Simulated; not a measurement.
# Property card for Co2Si

Co$_{2}$Si:
```cif
data_Co8Si4
_chemical_formula_sum 'Co8 Si4'
_space_group_name_H-M_alt 'P 1'
_space_group_IT_number 1
_cell_length_a 4.80683
_cell_length_b 3.67185
_cell_length_c 6.97001
_cell_angle_alpha 90.000
_cell_angle_beta 90.000
_cell_angle_gamma 90.000
loop_
_space_group_symop_operation_xyz
  'x, y, z'
loop_
_atom_site_label
_atom_site_type_symbol
_atom_site_fract_x
_atom_site_fract_y
_atom_site_fract_z
_atom_site_occupancy
Co1 Co 0.82670 0.75000 0.56504 1
Co2 Co 0.17330 0.25000 0.43496 1
Co3 Co 0.67330 0.25000 0.06504 1
Co4 Co 0.32670 0.75000 0.93496 1
Co5 Co 0.53792 0.25000 0.71897 1
Co6 Co 0.46208 0.75000 0.28103 1
Co7 Co 0.96208 0.75000 0.21897 1
Co8 Co 0.03792 0.25000 0.78103 1
Si1 Si 0.19953 0.25000 0.10497 1
Si2 Si 0.80047 0.75000 0.89503 1
Si3 Si 0.30047 0.75000 0.60497 1
Si4 Si 0.69953 0.25000 0.39503 1
```
The run is spin-polarised; directions of the spins, atom by atom: 0 0 0 0 ↑ ↑ ↑ ↑ 0 0 0 0.

Space group Pnma (No. 62); conventional cell a = 4.8068 Å, b = 3.6718 Å, c = 6.9700 Å, α = β = γ = 90.00°.

Method: PBEsol (plane waves, PAW). Geometry: relaxed at this level of theory. Other levels are named where they apply.

Cell and energy:

Volume per atom: 10.25 Å³
Density: 7.88 g/cm³
Formation energy from the elements (no fitted shifts): -0.54 eV/atom

Electronic structure:

- Electronic character: metallic (no gap)
- Density of states at the Fermi level: 0.85 states/eV per atom (mean over ±0.08 eV)

Magnetism:

- Magnetic order = ferromagnetic
- Net moment = 0.14 μB per atom

Mechanics:

Bulk modulus (Birch–Murnaghan fit): 249 GPa
Pressure derivative B′: 5.0

Measured values beside these (the calculation is for a static lattice, so differences also hold thermal and zero-point effects unless the basis says static lattice):

| quantity | measured | PBEsol | basis and source |
|---|---|---|---|
| ΔH_f (eV/atom) | -0.39 | -0.54 | room temperature; 298 K; as given in Amanda Wang, Ryan Kingsbury, Matthew McDermott et al., Scientific Reports (2021), doi:10.1038/s41598-021-94550-5 |

The cell was relaxed with PBEsol under the symmetry of its start. The final state is ferromagnetic, the only order run, not a proven ground state. The references are the lowest solids computed at this level, not always the standard phases.

Potentials: the earlier of the program's two PAW sets. The files were generated under PBE; for other functionals the program regenerates the frozen cores, and for LDA and PBEsol the local potential too.
